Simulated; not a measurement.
An input meant for the cluster Al₂H₄⁻ (charge -1, doublet).

```yaml
crystal:
  periodic: [false, false, false]
  atoms:
    - {symbol: Al, position_ang: [-1.110870, -0.561061, -0.036084]}
    - {symbol: Al, position_ang: [1.110982, 0.560913, 0.035510]}
    - {symbol: H, position_ang: [2.039772, 0.869748, -1.264950]}
    - {symbol: H, position_ang: [-1.843449, -1.095311, -1.387385]}
    - {symbol: H, position_ang: [-2.039435, -0.867780, 1.265105]}
    - {symbol: H, position_ang: [1.843011, 1.093501, 1.387804]}
basis:
  gaussian: {orbitals: def2-TZVPD, nuclear_model: gaussian}
total_charge: -1
magnetization: {spin_polarized: true, initial_magnetization: 5}
hamiltonian: {xc: {name: PBE0}, dispersion: d3bjatm}
scf: {omitted_lower_state_checks: [starts]}
```

```sh
$ dft run in.yaml --threads 4 --pin off --events-out ev --progress --plain --max-ram 3916MiB
```

It prints (some lines left out):

```
Functional definition: PBE0
  name "PBE0"
  cite "Adamo & Barone, J. Chem. Phys. 110, 6158 (1999) doi:10.1063/1.478522"
  cite "Perdew, Burke & Ernzerhof, Phys. Rev. Lett. 77, 3865 (1996) doi:10.1103/PhysRevLett.77.3865"
  parent pbe
  parameter a = 0.25
  parameter kappa = 0.804
  parameter beta = 0.06672455060314922
  exchange = (1 - a)*pbe_x(kappa = kappa, mu = beta*pi^2/3) + a*exact_x
  correlation = pbe_c(beta = beta)
these checks for a lower state are left out or cut short: starts
792 factors; their error is unknown
mean field evaluation 1: about -13242.7406 eV, gradient 8.0e0 eV
mean field evaluation 2: about -13242.7532 eV, gradient 8.5e0 eV
mean field evaluation 4: about -13243.4138 eV, gradient 2.3e-1 eV
mean field evaluation 8: about -13243.4172 eV, gradient 8.7e-2 eV
mean field evaluation 16: about -13243.5185 eV, gradient 1.0e0 eV
mean field -13243.73148938 eV, -486.6981553111 hartree, gradient 5.6e-6 eV, S^2 8.756399; 0 other end points of the search recorded, 0 dependent functions left out
reference -13243.73153403 eV, -486.6981569521 hartree; 18, 13 occupied and 104, 109 virtual orbitals, 792 factors
Total energy: -13243.80029147 eV, -486.7006837411 hartree
Checks for a lower state left out: starts
```

In this input the spin is set far too high (5 unpaired electrons typed, 1 in the doublet as meant). The run converged. The result belongs to that input, not to the species as meant.

The calculation behind this (6 atoms in its input) took 4.2 s (wall time) on 4 threads of Arm Neoverse V1. The host was shared with other jobs. The program was a development build.
